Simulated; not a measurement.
# AlSiH5 (singlet): B3LYP, r2SCANh over a scan of the distance Al1–H4 along a hydrogen transfer, cc-pVDZ

How well do these functionals follow the top wave-function level for AlSiH5 (singlet) over a scan of the distance Al1–H4 along a hydrogen transfer?

Program: an electronic-structure code, Gaussian basis. Level of theory: cc-pVDZ, all electrons in the functionals. These are calculated values, not measurements.

The runs, in order: B3LYP, r2SCANh, at 1.475 Å; 1.586 Å; 1.714 Å; 1.842 Å; 1.970 Å; 2.098 Å; 2.226 Å; 2.354 Å; 2.482 Å.

7 further runs of the same task are left out: 1 for a known fault of the program, 6 that didn't finish.

**1. What is computed**

The geometry derives from fragments relaxed apart (PBE0/def2-TZVP) and kept rigid, so it is no stationary point. A hydrogen atom is moved between rigid fragments.

7 atoms, charge 0, spin multiplicity 1.

Atoms are counted from 1 here; the program's logs count them from 0.

Bond lengths: Al1–H2 1.586 Å, Al1–H3 1.586 Å, Al1–H4 1.970 Å, Si5–H6 1.526 Å, Si5–H7 1.526 Å. Angles: H2–Al1–H3 120.0°, H2–Al1–H4 120.0°, H3–Al1–H4 120.0°, H6–Si5–H7 91.2°.

No dispersion term is added. B3LYP takes the VWN-RPA correlation.

The geometry shown and the zero of energy belong to the point 1.970 Å. The yardstick, RCCSDT(Q), and other wave-function levels (R restricted, U unrestricted, valence and pair active spaces) come from earlier runs.

**2. B3LYP, 1.475 Å**

The input, in.yaml:

```yaml
crystal:
  periodic: [false, false, false]
  atoms:
    - {symbol: Al, position_ang: [-1.982805, 0.029322, 0.000000]}
    - {symbol: H, position_ang: [-2.775729, 1.402706, 0.000000]}
    - {symbol: H, position_ang: [-2.775729, -1.344062, 0.000000]}
    - {symbol: H, position_ang: [-0.507805, 0.029322, 0.000000]}
    - {symbol: Si, position_ang: [1.939195, 0.029322, 0.000000]}
    - {symbol: H, position_ang: [2.551375, -0.844962, 1.090012]}
    - {symbol: H, position_ang: [2.551375, -0.844962, -1.090012]}
basis:
  gaussian: {orbitals: cc-pVDZ}
magnetization: {spin_polarized: true, initial_magnetization: 0}
hamiltonian: {xc: {name: B3LYP}}
```

Started as:

```bash
dft run in.yaml --threads 1 --pin off --events-out ev --progress --plain --max-ram 2393MiB
```

Output:

```text
Functional definition: B3LYP
  name "B3LYP"
  cite "Stephens, Devlin, Chabalowski & Frisch, J. Phys. Chem. 98, 11623 (1994) doi:10.1021/j100096a001"
  cite "Becke, Phys. Rev. A 38, 3098 (1988) doi:10.1103/PhysRevA.38.3098"
  cite "Lee, Yang & Parr, Phys. Rev. B 37, 785 (1988) doi:10.1103/PhysRevB.37.785"
  cite "Vosko, Wilk & Nusair, Can. J. Phys. 58, 1200 (1980) doi:10.1139/p80-159"
  parameter a0 = 0.2
  parameter ax = 0.72
  parameter ac = 0.81
  exchange = (1 - a0 - ax)*slater_x + ax*b88_x + a0*exact_x
  correlation = (1 - ac)*vwn_rpa_c + ac*lyp_c
579 factors; integrals over basis functions are off by at most 1.1e-3 eV
mean field evaluation 1: about -14552.9267 eV, gradient 9.8e0 eV
mean field evaluation 2: about -14553.6482 eV, gradient 3.5e0 eV
mean field evaluation 4: about -14553.7568 eV, gradient 6.4e-1 eV
mean field evaluation 8: about -14553.7999 eV, gradient 2.9e-2 eV
mean field evaluation 16: about -14553.7999 eV, gradient 6.6e-5 eV
mean field -14553.79986952 eV, -534.8422802851 hartree, gradient 6.5e-6 eV, S^2 0.000000; 1 other end points of the search recorded, 0 dependent functions left out
reference -14553.80016003 eV, -534.8422909611 hartree; 16, 16 occupied and 45, 45 virtual orbitals, 579 factors
Total energy: -14553.80016003 eV, -534.8422909611 hartree
```

It took 1.9 s on 1 thread of AMD EPYC 9B14, shared host.

From the report: ⟨S²⟩ of the determinant 0.000 (pure singlet: 0.00).

**3. B3LYP, 1.586 Å**

The input, in.yaml:

```yaml
crystal:
  periodic: [false, false, false]
  atoms:
    - {symbol: Al, position_ang: [-1.984664, 0.029322, 0.000000]}
    - {symbol: H, position_ang: [-2.777588, 1.402706, 0.000000]}
    - {symbol: H, position_ang: [-2.777588, -1.344062, 0.000000]}
    - {symbol: H, position_ang: [-0.398817, 0.029322, 0.000000]}
    - {symbol: Si, position_ang: [1.937336, 0.029322, 0.000000]}
    - {symbol: H, position_ang: [2.549516, -0.844962, 1.090012]}
    - {symbol: H, position_ang: [2.549516, -0.844962, -1.090012]}
basis:
  gaussian: {orbitals: cc-pVDZ}
magnetization: {spin_polarized: true, initial_magnetization: 0}
hamiltonian: {xc: {name: B3LYP}}
```

Same command.

Output:

```text
Functional definition: B3LYP
  name "B3LYP"
  cite "Stephens, Devlin, Chabalowski & Frisch, J. Phys. Chem. 98, 11623 (1994) doi:10.1021/j100096a001"
  cite "Becke, Phys. Rev. A 38, 3098 (1988) doi:10.1103/PhysRevA.38.3098"
  cite "Lee, Yang & Parr, Phys. Rev. B 37, 785 (1988) doi:10.1103/PhysRevB.37.785"
  cite "Vosko, Wilk & Nusair, Can. J. Phys. 58, 1200 (1980) doi:10.1139/p80-159"
  parameter a0 = 0.2
  parameter ax = 0.72
  parameter ac = 0.81
  exchange = (1 - a0 - ax)*slater_x + ax*b88_x + a0*exact_x
  correlation = (1 - ac)*vwn_rpa_c + ac*lyp_c
579 factors; integrals over basis functions are off by at most 1.1e-3 eV
mean field evaluation 1: about -14553.0775 eV, gradient 9.6e0 eV
mean field evaluation 2: about -14553.7780 eV, gradient 3.4e0 eV
mean field evaluation 4: about -14553.8849 eV, gradient 5.5e-1 eV
mean field evaluation 8: about -14553.9269 eV, gradient 2.6e-2 eV
mean field evaluation 16: about -14553.9269 eV, gradient 7.2e-5 eV
mean field -14553.92685876 eV, -534.8469470535 hartree, gradient 6.4e-6 eV, S^2 0.000000; 1 other end points of the search recorded, 0 dependent functions left out
reference -14553.92714912 eV, -534.8469577241 hartree; 16, 16 occupied and 45, 45 virtual orbitals, 579 factors
Total energy: -14553.92714912 eV, -534.8469577241 hartree
```

It took 1.9 s on 1 thread of AMD EPYC 9B14, shared host.

From the report: ⟨S²⟩ of the determinant 0.000 (pure singlet: 0.00).

**4. B3LYP, 1.714 Å**

The input, in.yaml:

```yaml
crystal:
  periodic: [false, false, false]
  atoms:
    - {symbol: Al, position_ang: [-1.986813, 0.029322, 0.000000]}
    - {symbol: H, position_ang: [-2.779737, 1.402706, 0.000000]}
    - {symbol: H, position_ang: [-2.779737, -1.344062, 0.000000]}
    - {symbol: H, position_ang: [-0.272813, 0.029322, 0.000000]}
    - {symbol: Si, position_ang: [1.935187, 0.029322, 0.000000]}
    - {symbol: H, position_ang: [2.547367, -0.844962, 1.090012]}
    - {symbol: H, position_ang: [2.547367, -0.844962, -1.090012]}
basis:
  gaussian: {orbitals: cc-pVDZ}
magnetization: {spin_polarized: true, initial_magnetization: 0}
hamiltonian: {xc: {name: B3LYP}}
```

Launched as before.

Output:

```text
Functional definition: B3LYP
  name "B3LYP"
  cite "Stephens, Devlin, Chabalowski & Frisch, J. Phys. Chem. 98, 11623 (1994) doi:10.1021/j100096a001"
  cite "Becke, Phys. Rev. A 38, 3098 (1988) doi:10.1103/PhysRevA.38.3098"
  cite "Lee, Yang & Parr, Phys. Rev. B 37, 785 (1988) doi:10.1103/PhysRevB.37.785"
  cite "Vosko, Wilk & Nusair, Can. J. Phys. 58, 1200 (1980) doi:10.1139/p80-159"
  parameter a0 = 0.2
  parameter ax = 0.72
  parameter ac = 0.81
  exchange = (1 - a0 - ax)*slater_x + ax*b88_x + a0*exact_x
  correlation = (1 - ac)*vwn_rpa_c + ac*lyp_c
579 factors; integrals over basis functions are off by at most 1.4e-3 eV
mean field evaluation 1: about -14553.0554 eV, gradient 9.5e0 eV
mean field evaluation 2: about -14553.7402 eV, gradient 3.6e0 eV
mean field evaluation 4: about -14553.8582 eV, gradient 5.8e-1 eV
mean field evaluation 8: about -14553.9008 eV, gradient 5.0e-3 eV
mean field evaluation 16: about -14553.2233 eV, gradient 3.0e0 eV
mean field -14553.90076075 eV, -534.8459879694 hartree, gradient 1.8e-5 eV, S^2 0.000000; 1 other end points of the search recorded, 0 dependent functions left out
reference -14553.90105073 eV, -534.8459986259 hartree; 16, 16 occupied and 45, 45 virtual orbitals, 579 factors
Total energy: -14553.90105073 eV, -534.8459986259 hartree
```

It took 1.7 s on 1 thread of AMD EPYC 9B14, shared host.

From the report: ⟨S²⟩ of the determinant 0.000 (pure singlet: 0.00).

**5. B3LYP, 1.842 Å**

The input, in.yaml:

```yaml
crystal:
  periodic: [false, false, false]
  atoms:
    - {symbol: Al, position_ang: [-1.988960, 0.029322, 0.000000]}
    - {symbol: H, position_ang: [-2.781883, 1.402706, 0.000000]}
    - {symbol: H, position_ang: [-2.781884, -1.344062, 0.000000]}
    - {symbol: H, position_ang: [-0.146960, 0.029322, 0.000000]}
    - {symbol: Si, position_ang: [1.933040, 0.029322, 0.000000]}
    - {symbol: H, position_ang: [2.545221, -0.844962, 1.090012]}
    - {symbol: H, position_ang: [2.545221, -0.844962, -1.090012]}
basis:
  gaussian: {orbitals: cc-pVDZ}
magnetization: {spin_polarized: true, initial_magnetization: 0}
hamiltonian: {xc: {name: B3LYP}}
```

The command is unchanged.

Output:

```text
Functional definition: B3LYP
  name "B3LYP"
  cite "Stephens, Devlin, Chabalowski & Frisch, J. Phys. Chem. 98, 11623 (1994) doi:10.1021/j100096a001"
  cite "Becke, Phys. Rev. A 38, 3098 (1988) doi:10.1103/PhysRevA.38.3098"
  cite "Lee, Yang & Parr, Phys. Rev. B 37, 785 (1988) doi:10.1103/PhysRevB.37.785"
  cite "Vosko, Wilk & Nusair, Can. J. Phys. 58, 1200 (1980) doi:10.1139/p80-159"
  parameter a0 = 0.2
  parameter ax = 0.72
  parameter ac = 0.81
  exchange = (1 - a0 - ax)*slater_x + ax*b88_x + a0*exact_x
  correlation = (1 - ac)*vwn_rpa_c + ac*lyp_c
579 factors; integrals over basis functions are off by at most 1.6e-3 eV
mean field evaluation 1: about -14552.8897 eV, gradient 9.7e0 eV
mean field evaluation 2: about -14553.5357 eV, gradient 4.5e0 eV
mean field evaluation 4: about -14553.7429 eV, gradient 2.8e-1 eV
mean field evaluation 8: about -14553.7821 eV, gradient 1.0e-2 eV
mean field evaluation 16: about -14553.7821 eV, gradient 3.3e-5 eV
mean field -14553.78207532 eV, -534.8416263603 hartree, gradient 5.9e-6 eV, S^2 0.000000; 1 other end points of the search recorded, 0 dependent functions left out
reference -14553.78236460 eV, -534.8416369912 hartree; 16, 16 occupied and 45, 45 virtual orbitals, 579 factors
Total energy: -14553.78236460 eV, -534.8416369912 hartree
```

Run time: 1.9 s. Hardware: 1 thread of AMD EPYC 9B14, shared host.

From the report: ⟨S²⟩ of the determinant 0.000 (pure singlet: 0.00).

**6. B3LYP, 1.970 Å**

The input, in.yaml:

```yaml
crystal:
  periodic: [false, false, false]
  atoms:
    - {symbol: Al, position_ang: [-1.991106, 0.029322, 0.000000]}
    - {symbol: H, position_ang: [-2.784030, 1.402706, 0.000000]}
    - {symbol: H, position_ang: [-2.784030, -1.344062, 0.000000]}
    - {symbol: H, position_ang: [-0.021106, 0.029322, 0.000000]}
    - {symbol: Si, position_ang: [1.930894, 0.029322, 0.000000]}
    - {symbol: H, position_ang: [2.543074, -0.844962, 1.090012]}
    - {symbol: H, position_ang: [2.543074, -0.844962, -1.090012]}
basis:
  gaussian: {orbitals: cc-pVDZ}
magnetization: {spin_polarized: true, initial_magnetization: 0}
hamiltonian: {xc: {name: B3LYP}}
```

Launched as before.

Output:

```text
Functional definition: B3LYP
  name "B3LYP"
  cite "Stephens, Devlin, Chabalowski & Frisch, J. Phys. Chem. 98, 11623 (1994) doi:10.1021/j100096a001"
  cite "Becke, Phys. Rev. A 38, 3098 (1988) doi:10.1103/PhysRevA.38.3098"
  cite "Lee, Yang & Parr, Phys. Rev. B 37, 785 (1988) doi:10.1103/PhysRevB.37.785"
  cite "Vosko, Wilk & Nusair, Can. J. Phys. 58, 1200 (1980) doi:10.1139/p80-159"
  parameter a0 = 0.2
  parameter ax = 0.72
  parameter ac = 0.81
  exchange = (1 - a0 - ax)*slater_x + ax*b88_x + a0*exact_x
  correlation = (1 - ac)*vwn_rpa_c + ac*lyp_c
580 factors; integrals over basis functions are off by at most 1.7e-3 eV
mean field evaluation 1: about -14552.5976 eV, gradient 1.0e1 eV
mean field evaluation 2: about -14552.9404 eV, gradient 7.4e0 eV
mean field evaluation 4: about -14553.5970 eV, gradient 3.1e-1 eV
mean field evaluation 8: about -14553.6372 eV, gradient 1.1e-2 eV
mean field evaluation 16: about -14553.6372 eV, gradient 7.7e-6 eV
mean field -14553.63721702 eV, -534.8363029157 hartree, gradient 7.7e-6 eV, S^2 0.000000; 1 other end points of the search recorded, 0 dependent functions left out
reference -14553.63750534 eV, -534.8363135113 hartree; 16, 16 occupied and 45, 45 virtual orbitals, 580 factors
Total energy: -14553.63750534 eV, -534.8363135113 hartree
```

It took 1.8 s on 1 thread of AMD EPYC 9B14, shared host.

From the report: ⟨S²⟩ of the determinant 0.000 (pure singlet: 0.00).

**7. B3LYP, 2.098 Å**

The input, in.yaml:

```yaml
crystal:
  periodic: [false, false, false]
  atoms:
    - {symbol: Al, position_ang: [-1.993253, 0.029322, 0.000000]}
    - {symbol: H, position_ang: [-2.786176, 1.402706, 0.000000]}
    - {symbol: H, position_ang: [-2.786177, -1.344062, 0.000000]}
    - {symbol: H, position_ang: [0.104747, 0.029322, 0.000000]}
    - {symbol: Si, position_ang: [1.928747, 0.029322, 0.000000]}
    - {symbol: H, position_ang: [2.540928, -0.844962, 1.090012]}
    - {symbol: H, position_ang: [2.540928, -0.844962, -1.090012]}
basis:
  gaussian: {orbitals: cc-pVDZ}
magnetization: {spin_polarized: true, initial_magnetization: 0}
hamiltonian: {xc: {name: B3LYP}}
```

The command is unchanged.

Output:

```text
Functional definition: B3LYP
  name "B3LYP"
  cite "Stephens, Devlin, Chabalowski & Frisch, J. Phys. Chem. 98, 11623 (1994) doi:10.1021/j100096a001"
  cite "Becke, Phys. Rev. A 38, 3098 (1988) doi:10.1103/PhysRevA.38.3098"
  cite "Lee, Yang & Parr, Phys. Rev. B 37, 785 (1988) doi:10.1103/PhysRevB.37.785"
  cite "Vosko, Wilk & Nusair, Can. J. Phys. 58, 1200 (1980) doi:10.1139/p80-159"
  parameter a0 = 0.2
  parameter ax = 0.72
  parameter ac = 0.81
  exchange = (1 - a0 - ax)*slater_x + ax*b88_x + a0*exact_x
  correlation = (1 - ac)*vwn_rpa_c + ac*lyp_c
581 factors; integrals over basis functions are off by at most 1.6e-3 eV
mean field evaluation 1: about -14552.1644 eV, gradient 1.1e1 eV
mean field evaluation 2: about -14550.7846 eV, gradient 1.4e1 eV
mean field evaluation 4: about -14553.4597 eV, gradient 6.3e-1 eV
mean field evaluation 8: about -14553.5032 eV, gradient 3.4e-2 eV
mean field evaluation 16: about -14553.5032 eV, gradient 8.6e-5 eV
mean field -14553.50321016 eV, -534.8313782547 hartree, gradient 3.2e-6 eV, S^2 0.000000; 1 other end points of the search recorded, 0 dependent functions left out
reference -14553.50349746 eV, -534.8313888126 hartree; 16, 16 occupied and 45, 45 virtual orbitals, 581 factors
Total energy: -14553.50349746 eV, -534.8313888126 hartree
```

Wall time 2.7 s (1 thread of AMD EPYC 9B14, shared host).

From the report: ⟨S²⟩ of the determinant 0.000 (pure singlet: 0.00).

From 1.970 Å: +0.134 eV.

**8. B3LYP, 2.226 Å**

The input, in.yaml:

```yaml
crystal:
  periodic: [false, false, false]
  atoms:
    - {symbol: Al, position_ang: [-1.995399, 0.029322, 0.000000]}
    - {symbol: H, position_ang: [-2.788322, 1.402706, 0.000000]}
    - {symbol: H, position_ang: [-2.788323, -1.344062, 0.000000]}
    - {symbol: H, position_ang: [0.230601, 0.029322, 0.000000]}
    - {symbol: Si, position_ang: [1.926601, 0.029322, 0.000000]}
    - {symbol: H, position_ang: [2.538781, -0.844962, 1.090012]}
    - {symbol: H, position_ang: [2.538781, -0.844962, -1.090012]}
basis:
  gaussian: {orbitals: cc-pVDZ}
magnetization: {spin_polarized: true, initial_magnetization: 0}
hamiltonian: {xc: {name: B3LYP}}
```

Launched as before.

Output:

```text
Functional definition: B3LYP
  name "B3LYP"
  cite "Stephens, Devlin, Chabalowski & Frisch, J. Phys. Chem. 98, 11623 (1994) doi:10.1021/j100096a001"
  cite "Becke, Phys. Rev. A 38, 3098 (1988) doi:10.1103/PhysRevA.38.3098"
  cite "Lee, Yang & Parr, Phys. Rev. B 37, 785 (1988) doi:10.1103/PhysRevB.37.785"
  cite "Vosko, Wilk & Nusair, Can. J. Phys. 58, 1200 (1980) doi:10.1139/p80-159"
  parameter a0 = 0.2
  parameter ax = 0.72
  parameter ac = 0.81
  exchange = (1 - a0 - ax)*slater_x + ax*b88_x + a0*exact_x
  correlation = (1 - ac)*vwn_rpa_c + ac*lyp_c
578 factors; integrals over basis functions are off by at most 1.4e-3 eV
mean field evaluation 1: about -14551.5665 eV, gradient 1.2e1 eV
mean field evaluation 2: about -14546.3235 eV, gradient 2.2e1 eV
mean field evaluation 4: about -14553.3071 eV, gradient 1.7e0 eV
mean field evaluation 8: about -14553.3816 eV, gradient 1.1e-1 eV
mean field evaluation 16: about -14553.3818 eV, gradient 4.7e-5 eV
mean field evaluation 32: about -14553.3499 eV, gradient 1.9e0 eV
mean field -14553.40685102 eV, -534.8278371214 hartree, gradient 1.7e-5 eV, S^2 0.288609; 4 other end points of the search recorded, 0 dependent functions left out
reference -14553.40713815 eV, -534.8278476734 hartree; 16, 16 occupied and 45, 45 virtual orbitals, 578 factors
Total energy: -14553.40713815 eV, -534.8278476734 hartree
```

Run time: 3.2 s. Hardware: 1 thread of AMD EPYC 9B14, shared host.

From the report: ⟨S²⟩ of the determinant 0.289 (pure singlet: 0.00).

From 1.970 Å: +0.230 eV.

**9. B3LYP, 2.354 Å**

The input, in.yaml:

```yaml
crystal:
  periodic: [false, false, false]
  atoms:
    - {symbol: Al, position_ang: [-1.997546, 0.029322, 0.000000]}
    - {symbol: H, position_ang: [-2.790469, 1.402706, 0.000000]}
    - {symbol: H, position_ang: [-2.790469, -1.344062, 0.000000]}
    - {symbol: H, position_ang: [0.356454, 0.029322, 0.000000]}
    - {symbol: Si, position_ang: [1.924454, 0.029322, 0.000000]}
    - {symbol: H, position_ang: [2.536635, -0.844962, 1.090012]}
    - {symbol: H, position_ang: [2.536635, -0.844962, -1.090012]}
basis:
  gaussian: {orbitals: cc-pVDZ}
magnetization: {spin_polarized: true, initial_magnetization: 0}
hamiltonian: {xc: {name: B3LYP}}
```

Same command.

Output:

```text
Functional definition: B3LYP
  name "B3LYP"
  cite "Stephens, Devlin, Chabalowski & Frisch, J. Phys. Chem. 98, 11623 (1994) doi:10.1021/j100096a001"
  cite "Becke, Phys. Rev. A 38, 3098 (1988) doi:10.1103/PhysRevA.38.3098"
  cite "Lee, Yang & Parr, Phys. Rev. B 37, 785 (1988) doi:10.1103/PhysRevB.37.785"
  cite "Vosko, Wilk & Nusair, Can. J. Phys. 58, 1200 (1980) doi:10.1139/p80-159"
  parameter a0 = 0.2
  parameter ax = 0.72
  parameter ac = 0.81
  exchange = (1 - a0 - ax)*slater_x + ax*b88_x + a0*exact_x
  correlation = (1 - ac)*vwn_rpa_c + ac*lyp_c
578 factors; integrals over basis functions are off by at most 1.2e-3 eV
mean field evaluation 1: about -14550.7987 eV, gradient 1.3e1 eV
mean field evaluation 2: about -14542.3336 eV, gradient 2.6e1 eV
mean field evaluation 4: about -14552.9713 eV, gradient 4.0e0 eV
mean field evaluation 8: about -14553.2298 eV, gradient 9.6e-2 eV
mean field evaluation 16: about -14553.2299 eV, gradient 4.1e-5 eV
mean field evaluation 32: about -14552.5680 eV, gradient 6.7e0 eV
mean field evaluation 64: about -14552.3723 eV, gradient 4.1e0 eV
mean field -14553.34171859 eV, -534.8254435490 hartree, gradient 2.4e-5 eV, S^2 0.542744; 5 other end points of the search recorded, 0 dependent functions left out
reference -14553.34200596 eV, -534.8254541094 hartree; 16, 16 occupied and 45, 45 virtual orbitals, 578 factors
Total energy: -14553.34200596 eV, -534.8254541094 hartree
```

Run time: 4.7 s. Hardware: 1 thread of AMD EPYC 9B14, shared host.

From the report: ⟨S²⟩ of the determinant 0.543 (pure singlet: 0.00). The determinant is far from a pure spin state, so its energy mixes those of several spin states (harmless only where they are near-degenerate, as at dissociation).

From 1.970 Å: +0.295 eV.

**10. B3LYP, 2.482 Å**

The input, in.yaml:

```yaml
crystal:
  periodic: [false, false, false]
  atoms:
    - {symbol: Al, position_ang: [-1.999692, 0.029322, 0.000000]}
    - {symbol: H, position_ang: [-2.792615, 1.402706, 0.000000]}
    - {symbol: H, position_ang: [-2.792616, -1.344062, 0.000000]}
    - {symbol: H, position_ang: [0.482308, 0.029322, 0.000000]}
    - {symbol: Si, position_ang: [1.922308, 0.029322, 0.000000]}
    - {symbol: H, position_ang: [2.534488, -0.844962, 1.090012]}
    - {symbol: H, position_ang: [2.534488, -0.844962, -1.090012]}
basis:
  gaussian: {orbitals: cc-pVDZ}
magnetization: {spin_polarized: true, initial_magnetization: 0}
hamiltonian: {xc: {name: B3LYP}}
```

Launched as before.

Output:

```text
Functional definition: B3LYP
  name "B3LYP"
  cite "Stephens, Devlin, Chabalowski & Frisch, J. Phys. Chem. 98, 11623 (1994) doi:10.1021/j100096a001"
  cite "Becke, Phys. Rev. A 38, 3098 (1988) doi:10.1103/PhysRevA.38.3098"
  cite "Lee, Yang & Parr, Phys. Rev. B 37, 785 (1988) doi:10.1103/PhysRevB.37.785"
  cite "Vosko, Wilk & Nusair, Can. J. Phys. 58, 1200 (1980) doi:10.1139/p80-159"
  parameter a0 = 0.2
  parameter ax = 0.72
  parameter ac = 0.81
  exchange = (1 - a0 - ax)*slater_x + ax*b88_x + a0*exact_x
  correlation = (1 - ac)*vwn_rpa_c + ac*lyp_c
577 factors; integrals over basis functions are off by at most 1.3e-3 eV
mean field evaluation 1: about -14549.8474 eV, gradient 1.4e1 eV
mean field evaluation 2: about -14512.1210 eV, gradient 5.6e1 eV
mean field evaluation 4: about -14552.6987 eV, gradient 4.0e0 eV
mean field evaluation 8: about -14552.9486 eV, gradient 3.9e-1 eV
mean field evaluation 16: about -14552.9503 eV, gradient 1.0e-4 eV
mean field evaluation 32: about -14551.1276 eV, gradient 1.2e1 eV
mean field evaluation 64: about -14553.0360 eV, gradient 1.3e0 eV
mean field -14553.18542051 eV, -534.8196997003 hartree, gradient 2.3e-5 eV, S^2 0.711786; 5 other end points of the search recorded, 0 dependent functions left out
reference -14553.18570799 eV, -534.8197102650 hartree; 16, 16 occupied and 45, 45 virtual orbitals, 577 factors
Total energy: -14553.18570799 eV, -534.8197102650 hartree
```

Wall time 4.4 s (1 thread of AMD EPYC 9B14, shared host).

From the report: ⟨S²⟩ of the determinant 0.712 (pure singlet: 0.00). The determinant is far from a pure spin state, so its energy mixes those of several spin states (harmless only where they are near-degenerate, as at dissociation).

From 1.970 Å: +0.452 eV.

[end of part 1 of 2]
